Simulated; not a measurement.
# CH2N (doublet): trial inputs and their diagnosis at distance N1–C2 = 0.983 Å

1 input is run for CH2N (doublet) as typed; the log has to tell whether the result can be used and what must change.

Program: an electronic-structure code, Gaussian basis. Level of theory: the settings change from run to run. These are calculated values, not measurements.

22 further runs of the same task are left out: 4 for a known fault of the program, 15 that didn't finish, 3 set aside as unsound or not needed.

### 1 The geometry

The geometry derives from a PBE0/def2-TZVP stationary point (not a proven minimum). One bond is set to the value named and the two fragments are kept rigid.

4 atoms, charge 0, spin multiplicity 2.

Atoms are counted from 1 here; the program's logs count them from 0.

Bond lengths: N1–C2 0.983 Å, C2–H3 1.099 Å, C2–H4 1.099 Å. Angles: N1–C2–H3 121.4°, N1–C2–H4 121.4°, H3–C2–H4 117.1°.

### 2 Try 1

Contents of in.yaml:

```yaml
crystal:
  periodic: [false, false, false]
  atoms:
    - {symbol: N, position_ang: [0.000000, 0.000000, 0.533048]}
    - {symbol: C, position_ang: [0.000000, 0.000000, -0.449952]}
    - {symbol: H, position_ang: [0.000000, -0.937350, -1.022881]}
    - {symbol: H, position_ang: [0.000000, 0.937349, -1.022881]}
basis:
  gaussian: {orbitals: cc-pVDZ}
magnetization: {spin_polarized: false, initial_magnetization: 1}
correlation: {method: fic_mrcisd_q, electrons: outside_noble_gas, active_space: {window: {electrons: 3, orbitals: 3}, states: [{multiplicity: 2, irrep: T2g, weights: [1]}]}}
scf: {lower_state_search: off}
```

Run with:

```console
> dft run in.yaml --threads 1 --pin off --events-out ev --progress --plain --max-ram 2393MiB
```

Log:

```text
Functional definition: HF
  name "HF"
  cite "Fock, Z. Phys. 61, 126 (1930) doi:10.1007/BF01340294"
  parent pbe
  exchange = exact_x
  correlation = 0
these checks for a lower state are left out or cut short: stability, starts, cluster_reference, orbital_swaps, neighbouring_geometries, increment
699 factors; integrals over basis functions are off by at most 1.7e-7 eV
mean field evaluation 1: about -2535.1773 eV, gradient 2.7e1 eV
mean field evaluation 2: about -2535.1799 eV, gradient 2.7e1 eV
mean field evaluation 4: about -2537.4526 eV, gradient 2.3e0 eV
mean field evaluation 8: about -2537.5209 eV, gradient 5.4e-2 eV
mean field -2537.52089314 eV, -93.2521728294 hartree, gradient 7.3e-7 eV, S^2 0.750000; 0 other end points of the search recorded, 0 dependent functions left out
reference -2537.52089314 eV, -93.2521728294 hartree; 8, 7 occupied and 30, 31 virtual orbitals, 699 factors
Error: the irrep T2g is not accepted for these orbitals, which take A1, B1, B2, A2, or 1 to 4
```

Run time: 0.27 s. Hardware: 1 thread of Intel Xeon 6975P-C, shared host.

Diagnosis: The run stopped with an error. The symmetry label isn't in the molecule's group. Fix: name an irrep that the log lists.

### 3 How the runs ended

| try | level | ended | cause | time |
| --- | --- | --- | --- | --- |
| 1 | MRCISD+Q(3,3)/cc-pVDZ | stopped by an error | the symmetry label isn't in the molecule's group | 0.27 s |

1 stopped by an error.
